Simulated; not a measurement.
# AlH₄ (doublet): wave-function methods side by side at distance H2–H3 = 1.046 Å, 6-31G

Aim: climb from Hartree-Fock through coupled cluster and multireference methods for AlH₄ (doublet) at one geometry and basis, and see what each rung misses.

Program: an electronic-structure code, Gaussian basis. Level of theory: 6-31G, core rule «outside noble gas», up to 5 orbitals frozen. These are calculated values, not measurements.

Plan: UHF; CCSD(T) on ROHF; CCSD(T) on UHF; BCCD(T) on ROHF; CISD; CCSDT(Q) on ROHF; CCSDT(Q) on UHF; CISDTQ; CCSDTQ on ROHF; CCSDTQ on UHF; CASSCF and MRCISD+Q, 3 electrons in 3 orbitals; CASSCF and NEVPT2, 3 electrons in 3 orbitals; CASSCF and MRCISD+Q, 7 electrons in 8 orbitals; CASSCF and NEVPT2, 7 electrons in 8 orbitals; Full CI.

27 further runs of the same task are left out: 8 for a known fault of the program, 4 for a mislabelled method, 10 that didn't finish, 5 set aside as unsound or not needed.

## (1) The system

The geometry derives from a PBE0/def2-TZVP stationary point (not a proven minimum). One bond is set to the value named and the two fragments are kept rigid.

5 atoms, charge 0, spin multiplicity 2.

Atoms are counted from 1 here; the program's logs count them from 0.

Bond lengths: Al1–H4 1.595 Å, Al1–H5 1.595 Å. Angles: H4–Al1–H5 120.0°.

In the tables R marks a restricted open-shell determinant and U an unrestricted one; 'pair' is the active space of 3 electrons in 3 orbitals; 'valence' is the active space of 7 electrons in 8 orbitals; energies count from the table's Hartree-Fock row.

## (2) UHF

in.yaml

```yaml
crystal:
  periodic: [false, false, false]
  atoms:
    - {symbol: Al, position_ang: [-0.050788, 0.000274, -0.132420]}
    - {symbol: H, position_ang: [0.457801, 0.001929, 1.986120]}
    - {symbol: H, position_ang: [-0.587328, -0.012685, 1.946019]}
    - {symbol: H, position_ang: [0.742380, 1.383437, -0.188449]}
    - {symbol: H, position_ang: [0.746691, -1.380002, -0.198942]}
basis:
  gaussian: {orbitals: 6-31G}
magnetization: {spin_polarized: true, initial_magnetization: 1}
hamiltonian: {xc: hf}
output: {orbitals: {seedname: orbitals}}
```

Started as:

```console
$ dft run in.yaml --threads 1 --pin off --events-out ev --progress --plain --max-ram 2393MiB
```

The log of the run:

```text
Functional definition: HF
  name "HF"
  cite "Fock, Z. Phys. 61, 126 (1930) doi:10.1007/BF01340294"
  parent pbe
  exchange = exact_x
  correlation = 0
266 factors; integrals over basis functions are off by at most 7.7e-4 eV
mean field evaluation 1: about -6640.9270 eV, gradient 6.0e0 eV
mean field evaluation 2: about -6640.9300 eV, gradient 6.0e0 eV
mean field evaluation 4: about -6641.5266 eV, gradient 6.7e-1 eV
mean field evaluation 8: about -6641.5446 eV, gradient 6.2e-3 eV
mean field -6641.54457590 eV, -244.0722613636 hartree, gradient 2.0e-5 eV, S^2 0.757014; 0 other end points of the search recorded, 0 dependent functions left out
reference -6641.54457590 eV, -244.0722613636 hartree; 9, 8 occupied and 12, 13 virtual orbitals, 266 factors
Total energy: -6641.54457590 eV, -244.0722613636 hartree
```

It took 0.12 s on 1 thread of Arm Neoverse V1, shared host.

From the report: ⟨S²⟩ of the determinant 0.757 (pure doublet: 0.75).

## (3) CCSD(T) on ROHF

in.yaml, as its differences from that of step 2:

```diff
@@ -10,4 +10,3 @@
   gaussian: {orbitals: 6-31G}
-magnetization: {spin_polarized: true, initial_magnetization: 1}
-hamiltonian: {xc: hf}
-output: {orbitals: {seedname: orbitals}}
+magnetization: {spin_polarized: false, initial_magnetization: 1}
+correlation: {method: ccsd_t, electrons: outside_noble_gas}
```

Same command.

The log of the run, shortened:

```text
Functional definition: HF
  name "HF"
  cite "Fock, Z. Phys. 61, 126 (1930) doi:10.1007/BF01340294"
  parent pbe
[...]
266 factors; integrals over basis functions are off by at most 7.7e-4 eV
[...]
mean field -6641.52388349 eV, -244.0715009315 hartree, gradient 4.6e-6 eV, S^2 0.750000; 1 other end points of the search recorded, 0 dependent functions left out
[...]
determinant -6641.52388349 eV, -244.0715009315 hartree, with singles and doubles -6643.67006877 eV, -244.1503717860 hartree
determinant -6638.04697563 eV, -243.9437269246 hartree, with singles and doubles -6640.48933248 eV, -244.0334818832 hartree
5 core orbitals not correlated: weight in the atoms' cores, before any rotation towards them, 1.000 or more for the frozen orbitals, at most 0.000 for the correlated occupied ones
reference -6641.52388349 eV, -244.0715009315 hartree; 4, 3 occupied and 12, 13 virtual orbitals, 266 factors
second order -1.44485822 eV of doubles, -0.00903914 eV of singles
cycle   1  -2.14610558 eV  change    8.0e-5 eV  update   4.0e-4
[...]
cycle   6  -2.14609180 eV  change   -8.4e-6 eV  update   3.8e-6
perturbative correction -0.02170101 eV, -0.0007974976 hartree
Total energy: -6643.69167630 eV, -244.1511658482 hartree
```

Wall time 0.27 s (1 thread of Arm Neoverse V1, shared host).

From the report: correlation -2.1678 eV; T1 0.015; largest double amplitude 0.07.

## (4) CCSD(T) on UHF

in.yaml, as its differences from that of step 3:

```diff
@@ -10,3 +10,3 @@
   gaussian: {orbitals: 6-31G}
-magnetization: {spin_polarized: false, initial_magnetization: 1}
+magnetization: {spin_polarized: true, initial_magnetization: 1}
 correlation: {method: ccsd_t, electrons: outside_noble_gas}
```

Launched as before.

The log of the run, shortened:

```text
Functional definition: HF
  name "HF"
  cite "Fock, Z. Phys. 61, 126 (1930) doi:10.1007/BF01340294"
  parent pbe
[...]
266 factors; integrals over basis functions are off by at most 7.7e-4 eV
[...]
mean field -6641.54457590 eV, -244.0722613636 hartree, gradient 2.0e-6 eV, S^2 0.757014; 1 other end points of the search recorded, 0 dependent functions left out
determinant -6641.54457590 eV, -244.0722613636 hartree, with singles and doubles -6643.67004967 eV, -244.1503710841 hartree
determinant -6638.17408329 eV, -243.9483980449 hartree, with singles and doubles -6640.48408276 eV, -244.0332889598 hartree
5 core orbitals not correlated: weight in the atoms' cores, before any rotation towards them, 1.000 or more for the frozen orbitals, at most 0.000 for the correlated occupied ones
reference -6641.54457590 eV, -244.0722613636 hartree; 4, 3 occupied and 12, 13 virtual orbitals, 266 factors
second order -1.43398735 eV of doubles, -0.00000000 eV of singles
cycle   1  -2.12543227 eV  change    4.1e-5 eV  update   2.8e-4
[...]
cycle   6  -2.12542814 eV  change   -6.5e-6 eV  update   3.1e-6
perturbative correction -0.02170711 eV, -0.0007977217 hartree
Total energy: -6643.69171115 eV, -244.1511671287 hartree
```

Wall time 0.27 s (1 thread of Arm Neoverse V1, shared host).

From the report: ⟨S²⟩ of the determinant 0.757 (pure doublet: 0.75); correlation -2.1471 eV; T1 0.015; largest double amplitude 0.07.

## (5) BCCD(T) on ROHF

in.yaml, as its differences from that of step 4:

```diff
@@ -10,3 +10,3 @@
   gaussian: {orbitals: 6-31G}
-magnetization: {spin_polarized: true, initial_magnetization: 1}
-correlation: {method: ccsd_t, electrons: outside_noble_gas}
+magnetization: {spin_polarized: false, initial_magnetization: 1}
+correlation: {method: bccd_t, electrons: outside_noble_gas}
```

Same command.

The log of the run, shortened:

```text
Functional definition: HF
  name "HF"
  cite "Fock, Z. Phys. 61, 126 (1930) doi:10.1007/BF01340294"
  parent pbe
[...]
266 factors; integrals over basis functions are off by at most 7.7e-4 eV
[...]
mean field -6641.52388349 eV, -244.0715009315 hartree, gradient 4.6e-6 eV, S^2 0.750000; 1 other end points of the search recorded, 0 dependent functions left out
[...]
determinant -6641.52388349 eV, -244.0715009315 hartree, with singles and doubles -6643.67006877 eV, -244.1503717860 hartree
determinant -6638.04697563 eV, -243.9437269246 hartree, with singles and doubles -6640.48933248 eV, -244.0334818832 hartree
5 core orbitals not correlated: weight in the atoms' cores, before any rotation towards them, 1.000 or more for the frozen orbitals, at most 0.000 for the correlated occupied ones
reference -6641.52388349 eV, -244.0715009315 hartree; 4, 3 occupied and 12, 13 virtual orbitals, 266 factors
second order -1.44485822 eV of doubles, -0.00903914 eV of singles
cycle   1  -2.14676741 eV  change   -5.8e-4 eV  update   2.6e-3
[...]
cycle   8  -2.14542438 eV  change    3.9e-6 eV  update   4.4e-6
perturbative correction -0.02241745 eV, -0.0008238261 hartree
Total energy: -6643.69172531 eV, -244.1511676492 hartree
```

It took 0.33 s on 1 thread of Arm Neoverse V1, shared host.

From the report: correlation -2.1678 eV; largest double amplitude 0.07.

## (6) CISD

in.yaml, as its differences from that of step 5:

```diff
@@ -11,2 +11,2 @@
 magnetization: {spin_polarized: false, initial_magnetization: 1}
-correlation: {method: bccd_t, electrons: outside_noble_gas}
+correlation: {active_space: {ras: {orbitals: [3, 1, 12], electrons: 7, max_holes: 2, max_particles: 2}, fixed_orbitals: true}}
```

The command is unchanged.

The log of the run:

```text
Functional definition: HF
  name "HF"
  cite "Fock, Z. Phys. 61, 126 (1930) doi:10.1007/BF01340294"
  parent pbe
  exchange = exact_x
  correlation = 0
266 factors; integrals over basis functions are off by at most 7.7e-4 eV
mean field evaluation 1: about -6640.9391 eV, gradient 7.7e0 eV
mean field evaluation 2: about -6640.9418 eV, gradient 7.7e0 eV
mean field evaluation 4: about -6641.5208 eV, gradient 3.7e-1 eV
mean field evaluation 8: about -6641.5239 eV, gradient 4.9e-4 eV
mean field -6641.52388349 eV, -244.0715009315 hartree, gradient 4.6e-6 eV, S^2 0.750000; 0 other end points of the search recorded, 0 dependent functions left out
reference -6641.52388349 eV, -244.0715009315 hartree; 9, 8 occupied and 12, 13 virtual orbitals, 266 factors
state -6643.58998875 eV, -244.1474288997 hartree
Total energy: -6643.58998875 eV, -244.1474288997 hartree
```

It took 0.24 s on 1 thread of Arm Neoverse V1, shared host.

From the report: 3,616 determinants.

## (7) CCSDT(Q) on ROHF

in.yaml, as its differences from that of step 6:

```diff
@@ -11,2 +11,2 @@
 magnetization: {spin_polarized: false, initial_magnetization: 1}
-correlation: {active_space: {ras: {orbitals: [3, 1, 12], electrons: 7, max_holes: 2, max_particles: 2}, fixed_orbitals: true}}
+correlation: {method: ccsdt_q, electrons: outside_noble_gas}
```

Same command.

The log of the run, shortened:

```text
Functional definition: HF
  name "HF"
  cite "Fock, Z. Phys. 61, 126 (1930) doi:10.1007/BF01340294"
  parent pbe
[...]
465 factors; integrals over basis functions are off by at most 1.3e-7 eV
[...]
mean field -6641.52399496 eV, -244.0715050281 hartree, gradient 4.6e-6 eV, S^2 0.750000; 1 other end points of the search recorded, 0 dependent functions left out
[...]
determinant -6641.52399496 eV, -244.0715050281 hartree, with singles and doubles -6643.67019198 eV, -244.1503763137 hartree
determinant -6638.04709628 eV, -243.9437313583 hartree, with singles and doubles -6640.48945859 eV, -244.0334865176 hartree
5 core orbitals not correlated: weight in the atoms' cores, before any rotation towards them, 1.000 or more for the frozen orbitals, at most 0.000 for the correlated occupied ones
reference -6641.52399496 eV, -244.0715050281 hartree; 4, 3 occupied and 12, 13 virtual orbitals, 465 factors
second order -1.44489242 eV of doubles, -0.00903917 eV of singles
cycle   1  -1.88430479 eV  change   -4.3e-1 eV  update   6.3e-2
[...]
cycle  14  -2.17863288 eV  change    4.3e-7 eV  update   4.2e-7
perturbative correction -0.00043860 eV, -0.0000161182 hartree
Total energy: -6643.70306644 eV, -244.1515844280 hartree
```

Run time: 0.87 s. Hardware: 1 thread of Arm Neoverse V1, shared host.

From the report: correlation -2.1791 eV; T1 0.016; largest double amplitude 0.07.

## (8) CCSDT(Q) on UHF

in.yaml, as its differences from that of step 7:

```diff
@@ -10,3 +10,3 @@
   gaussian: {orbitals: 6-31G}
-magnetization: {spin_polarized: false, initial_magnetization: 1}
+magnetization: {spin_polarized: true, initial_magnetization: 1}
 correlation: {method: ccsdt_q, electrons: outside_noble_gas}
```

The command is unchanged.

The log of the run, shortened:

```text
Functional definition: HF
  name "HF"
  cite "Fock, Z. Phys. 61, 126 (1930) doi:10.1007/BF01340294"
  parent pbe
[...]
465 factors; integrals over basis functions are off by at most 1.3e-7 eV
[...]
mean field -6641.54468766 eV, -244.0722654710 hartree, gradient 2.2e-6 eV, S^2 0.757014; 1 other end points of the search recorded, 0 dependent functions left out
determinant -6641.54468766 eV, -244.0722654710 hartree, with singles and doubles -6643.67017291 eV, -244.1503756129 hartree
determinant -6638.17421068 eV, -243.9484027264 hartree, with singles and doubles -6640.48420318 eV, -244.0332933850 hartree
5 core orbitals not correlated: weight in the atoms' cores, before any rotation towards them, 1.000 or more for the frozen orbitals, at most 0.000 for the correlated occupied ones
reference -6641.54468766 eV, -244.0722654710 hartree; 4, 3 occupied and 12, 13 virtual orbitals, 465 factors
second order -1.43402071 eV of doubles, -0.00000000 eV of singles
cycle   1  -1.85891164 eV  change   -4.2e-1 eV  update   6.3e-2
[...]
cycle  14  -2.15804421 eV  change    3.6e-7 eV  update   3.6e-7
perturbative correction -0.00044441 eV, -0.0000163317 hartree
Total energy: -6643.70317629 eV, -244.1515884648 hartree
```

Run time: 0.84 s. Hardware: 1 thread of Arm Neoverse V1, shared host.

From the report: ⟨S²⟩ of the determinant 0.757 (pure doublet: 0.75); correlation -2.1585 eV; T1 0.015; largest double amplitude 0.07.

## (9) CISDTQ

in.yaml, as its differences from that of step 8:

```diff
@@ -10,3 +10,3 @@
   gaussian: {orbitals: 6-31G}
-magnetization: {spin_polarized: true, initial_magnetization: 1}
-correlation: {method: ccsdt_q, electrons: outside_noble_gas}
+magnetization: {spin_polarized: false, initial_magnetization: 1}
+correlation: {active_space: {ras: {orbitals: [3, 1, 12], electrons: 7, max_holes: 4, max_particles: 4}, fixed_orbitals: true}}
```

Same command.

The log of the run:

```text
Functional definition: HF
  name "HF"
  cite "Fock, Z. Phys. 61, 126 (1930) doi:10.1007/BF01340294"
  parent pbe
  exchange = exact_x
  correlation = 0
266 factors; integrals over basis functions are off by at most 7.7e-4 eV
mean field evaluation 1: about -6640.9391 eV, gradient 7.7e0 eV
mean field evaluation 2: about -6640.9418 eV, gradient 7.7e0 eV
mean field evaluation 4: about -6641.5208 eV, gradient 3.7e-1 eV
mean field evaluation 8: about -6641.5239 eV, gradient 4.9e-4 eV
mean field -6641.52388349 eV, -244.0715009315 hartree, gradient 4.6e-6 eV, S^2 0.750000; 0 other end points of the search recorded, 0 dependent functions left out
reference -6641.52388349 eV, -244.0715009315 hartree; 9, 8 occupied and 12, 13 virtual orbitals, 266 factors
state -6643.70098286 eV, -244.1515078580 hartree
Total energy: -6643.70098286 eV, -244.1515078580 hartree
```

It took 1.3 s on 1 thread of Arm Neoverse V1, shared host.

From the report: 209,952 determinants.

## (10) CCSDTQ on ROHF

in.yaml, as its differences from that of step 9:

```diff
@@ -11,2 +11,2 @@
 magnetization: {spin_polarized: false, initial_magnetization: 1}
-correlation: {active_space: {ras: {orbitals: [3, 1, 12], electrons: 7, max_holes: 4, max_particles: 4}, fixed_orbitals: true}}
+correlation: {method: ccsdtq, electrons: outside_noble_gas}
```

Same command.

The log of the run, shortened:

```text
Functional definition: HF
  name "HF"
  cite "Fock, Z. Phys. 61, 126 (1930) doi:10.1007/BF01340294"
  parent pbe
[...]
465 factors; integrals over basis functions are off by at most 1.3e-7 eV
[...]
mean field -6641.52399496 eV, -244.0715050281 hartree, gradient 4.6e-6 eV, S^2 0.750000; 1 other end points of the search recorded, 0 dependent functions left out
[...]
determinant -6641.52399496 eV, -244.0715050281 hartree, with singles and doubles -6643.67019198 eV, -244.1503763137 hartree
determinant -6638.04709628 eV, -243.9437313583 hartree, with singles and doubles -6640.48945859 eV, -244.0334865176 hartree
5 core orbitals not correlated: weight in the atoms' cores, before any rotation towards them, 1.000 or more for the frozen orbitals, at most 0.000 for the correlated occupied ones
reference -6641.52399496 eV, -244.0715050281 hartree; 4, 3 occupied and 12, 13 virtual orbitals, 465 factors
second order -1.44489242 eV of doubles, -0.00903917 eV of singles
cycle   1  -1.88430479 eV  change   -4.3e-1 eV  update   6.3e-2
[...]
cycle  15  -2.17925689 eV  change   -5.0e-8 eV  update   2.7e-7
Total energy: -6643.70325185 eV, -244.1515912418 hartree
```

Wall time 8.5 s (1 thread of Arm Neoverse V1, shared host).

From the report: correlation -2.1793 eV; T1 0.016; largest double amplitude 0.07.

## (11) CCSDTQ on UHF

in.yaml, as its differences from that of step 10:

```diff
@@ -10,3 +10,3 @@
   gaussian: {orbitals: 6-31G}
-magnetization: {spin_polarized: false, initial_magnetization: 1}
+magnetization: {spin_polarized: true, initial_magnetization: 1}
 correlation: {method: ccsdtq, electrons: outside_noble_gas}
```

Launched as before.

The log of the run, shortened:

```text
Functional definition: HF
  name "HF"
  cite "Fock, Z. Phys. 61, 126 (1930) doi:10.1007/BF01340294"
  parent pbe
[...]
465 factors; integrals over basis functions are off by at most 1.3e-7 eV
[...]
mean field -6641.54468766 eV, -244.0722654710 hartree, gradient 2.2e-6 eV, S^2 0.757014; 1 other end points of the search recorded, 0 dependent functions left out
determinant -6641.54468766 eV, -244.0722654710 hartree, with singles and doubles -6643.67017291 eV, -244.1503756129 hartree
determinant -6638.17421068 eV, -243.9484027264 hartree, with singles and doubles -6640.48420318 eV, -244.0332933850 hartree
5 core orbitals not correlated: weight in the atoms' cores, before any rotation towards them, 1.000 or more for the frozen orbitals, at most 0.000 for the correlated occupied ones
reference -6641.54468766 eV, -244.0722654710 hartree; 4, 3 occupied and 12, 13 virtual orbitals, 465 factors
second order -1.43402071 eV of doubles, -0.00000000 eV of singles
cycle   1  -1.85891164 eV  change   -4.2e-1 eV  update   6.3e-2
[...]
cycle  14  -2.15867055 eV  change    8.2e-7 eV  update   5.4e-7
Total energy: -6643.70335822 eV, -244.1515951505 hartree
```

It took 8 s on 1 thread of Arm Neoverse V1, shared host.

From the report: ⟨S²⟩ of the determinant 0.757 (pure doublet: 0.75); correlation -2.1587 eV; T1 0.015; largest double amplitude 0.07.

## (12) CASSCF and MRCISD+Q, 3 electrons in 3 orbitals

in.yaml, as its differences from that of step 11:

```diff
@@ -10,3 +10,3 @@
   gaussian: {orbitals: 6-31G}
-magnetization: {spin_polarized: true, initial_magnetization: 1}
-correlation: {method: ccsdtq, electrons: outside_noble_gas}
+magnetization: {spin_polarized: false, initial_magnetization: 1}
+correlation: {method: fic_mrcisd_q, electrons: outside_noble_gas, active_space: {window: {electrons: 3, orbitals: 3}}}
```

Launched as before.

The log of the run, shortened:

```text
Functional definition: HF
  name "HF"
  cite "Fock, Z. Phys. 61, 126 (1930) doi:10.1007/BF01340294"
  parent pbe
[...]
266 factors; integrals over basis functions are off by at most 7.7e-4 eV
[...]
mean field -6641.52388349 eV, -244.0715009315 hartree, gradient 4.6e-6 eV, S^2 0.750000; 0 other end points of the search recorded, 0 dependent functions left out
reference -6641.52388349 eV, -244.0715009315 hartree; 9, 8 occupied and 12, 13 virtual orbitals, 266 factors
state -6642.28192255 eV, -244.0993583535 hartree
contracted CI cycle   1: correlation 0.00000000 eV, 0.0000000000 hartree, residual 7.35e0 eV
contracted CI cycle   2: correlation -1.28633877 eV, -0.0472720778 hartree, residual 1.38e0 eV
contracted CI cycle   3: correlation -1.34355889 eV, -0.0493748784 hartree, residual 4.34e-1 eV
contracted CI cycle   4: correlation -1.34848702 eV, -0.0495559839 hartree, residual 1.19e-1 eV
[...]
contracted CI cycle   6: correlation -1.69566464 eV, -0.0623145262 hartree, residual 2.78e-2 eV
contracted CI cycle   7: correlation -1.69568644 eV, -0.0623153272 hartree, residual 1.11e-2 eV
contracted CI cycle   8: correlation -1.69568959 eV, -0.0623154432 hartree, residual 3.89e-3 eV
contracted CI cycle   9: correlation -1.69568997 eV, -0.0623154569 hartree, residual 1.50e-3 eV
contracted CI cycle  10: correlation -1.69569002 eV, -0.0623154588 hartree, residual 6.12e-4 eV
state -6641.93432608 eV, -244.0865844188 hartree; corrected -6643.72716808 eV, -244.1524701471 hartree
state -6641.93432608 eV, -244.0865844188 hartree; corrected -6643.72716808 eV, -244.1524701471 hartree
the orbitals are reached from a further start. From the first start the search ends at -6642.28192229 eV, -244.0993583436 hartree
WARN: the results are in doubt because another end's mean lies 0.348 eV lower, and its corrected mean 0.037 eV higher
Total energy: -6643.72716808 eV, -244.1524701471 hartree
In doubt: another end's mean lies 0.348 eV lower, and its corrected mean 0.037 eV higher
```

Run time: 0.39 s. Hardware: 1 thread of Arm Neoverse V1, shared host.

From the report: 9 determinants; active occupations 1.98, 1.00, 0.02. The program marks this result as in doubt; its last lines say why.

## (13) CASSCF and NEVPT2, 3 electrons in 3 orbitals

in.yaml, as its differences from that of step 12:

```diff
@@ -11,2 +11,2 @@
 magnetization: {spin_polarized: false, initial_magnetization: 1}
-correlation: {method: fic_mrcisd_q, electrons: outside_noble_gas, active_space: {window: {electrons: 3, orbitals: 3}}}
+correlation: {method: sc_nevpt2, electrons: outside_noble_gas, active_space: {window: {electrons: 3, orbitals: 3}}}
```

The command is unchanged.

The log of the run, shortened:

```text
Functional definition: HF
  name "HF"
  cite "Fock, Z. Phys. 61, 126 (1930) doi:10.1007/BF01340294"
  parent pbe
[...]
266 factors; integrals over basis functions are off by at most 7.7e-4 eV
[...]
mean field -6641.52388349 eV, -244.0715009315 hartree, gradient 4.6e-6 eV, S^2 0.750000; 0 other end points of the search recorded, 0 dependent functions left out
reference -6641.52388349 eV, -244.0715009315 hartree; 9, 8 occupied and 12, 13 virtual orbitals, 266 factors
state -6642.28192255 eV, -244.0993583535 hartree
state -6642.28192255 eV, -244.0993583535 hartree; corrected -6643.21709366 eV, -244.1337252577 hartree
state -6641.93432608 eV, -244.0865844188 hartree
state -6641.93432608 eV, -244.0865844188 hartree; corrected -6643.06991594 eV, -244.1283165764 hartree
state -6642.28192255 eV, -244.0993583535 hartree; corrected -6643.21709366 eV, -244.1337252577 hartree
Total energy: -6643.21709366 eV, -244.1337252577 hartree
```

It took 0.24 s on 1 thread of Arm Neoverse V1, shared host.

From the report: 9 determinants; active occupations 1.95, 1.00, 0.05.

[end of part 1 of 2]
